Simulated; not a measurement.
BN in space group P6_3/mmc (No. 194; B on 2c, N on 2d), the unnamed program at the PBE+D3(BJ) level (PAW), all energies at zero smearing, with the estimated change up to a 700 eV cutoff added, with one set of potentials and settings (totals compare only within such a set). Cell of 4 atoms (2 B, 2 N): -1085.386 eV.

```tsv
element	reference phase	E (eV/atom)
B	R-3m, 12 atoms in the cell	-156.1236
N	P4_2/mnm, 4 atoms in the cell	-384.0790
```

Formation energy per atom, worked out: (-1085.386 − 2×(-156.1236) − 2×(-384.0790))/4 = -1.245 eV/atom (-120 kJ per mol of atoms), at 0 K, without zero-point energy or fitted corrections.

Measured, for comparison: ΔH_f (eV/atom) -1.30 [room temperature; 298 K; as given in Rico Friedrich, Stefano Curtarolo, The Journal of Chemical Physics (2024), arXiv:2310.18187] against -1.25. The calculation is for a static lattice.

Symmetry was held in the PBE+D3(BJ) relaxation; phonons on a q-mesh show no instability. The references are the lowest solids computed at this level, not always the standard phases (solids in place of the gases).

Potentials: the later of the program's two PAW sets.
